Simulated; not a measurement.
In DFT-r²SCAN+D4 with PAW potentials, MoSe2 in the hexagonal phase (P6_3/mmc; Mo on 2c, Se on 4f) relaxes to a = 3.307 Å, c = 13.165 Å. Mo has 6 nearest neighbours from 2.53 Å (trigonal prismatic); Se has 3 nearest neighbours from 2.53 Å (trigonal pyramidal). Its formation energy from the elements is -73 kJ/mol of atoms, with no fitted shifts.

It is gapped at this level: 1.03 eV (indirect). The valence maximum lies at Γ and the conduction minimum on the K–Γ line, 45 % of the way from K (6 equivalent valleys). HSE06 on the same cell gives 1.42 eV. Gap from r²SCAN+D4 with spin–orbit coupling: 1.02 eV. The electron mass is 0.51, 0.55, 0.80 mₑ (principal values). The hole mass is 0.86, 0.86, 1.1 mₑ (principal values).

An equation-of-state fit gives a bulk modulus of 32.5 GPa. The relaxed-ion elastic constants in GPa are C11 = 182, C12 = 45.1, C13 = 9.7, C33 = 42.2, C44 = 13.8. The elastic constants imply a Debye temperature near 264 K. Perturbation theory gives ε∞ = 15.9 (xx = yy), 6.54 (zz). Letting the ions move raises it to ε0 = 16.3 (xx = yy), 6.60 (zz). Born charges are Mo -1.33, Se +0.67 e. Without the LO–TO term the highest mode at Γ lies at 355 cm⁻¹. Bader charges are Mo +1.06, Se -0.53 e.

Measured, for comparison: gap (eV) 1.09 [bulk 2H; room temperature; as given in Carlos M. O. Bastos, Rafael Besse, Juarez L. F. Da Silva et al., Physical Review Materials (2019), arXiv:1903.08112] against 1.03 (1.02 with spin–orbit coupling); HSE06 1.42; a (Å) 3.289 [room temperature; 300 K; as given in arXiv:1605.07067] against 3.307; c (Å) 12.927 [room temperature; 300 K; as given in arXiv:1605.07067] against 13.165. The calculation is for a static lattice.

Symmetry was held in the r²SCAN+D4 relaxation; of distortions, only those at the zone centre were tested. No spin polarisation was allowed. The references are the lowest solids computed at this level, not always the standard phases. Spin–orbit coupling is left out wherever it is not named.

Potentials: the earlier of the program's two PAW sets. The files were generated under PBE; for other functionals the program regenerates the frozen cores, and for LDA and PBEsol the local potential too.
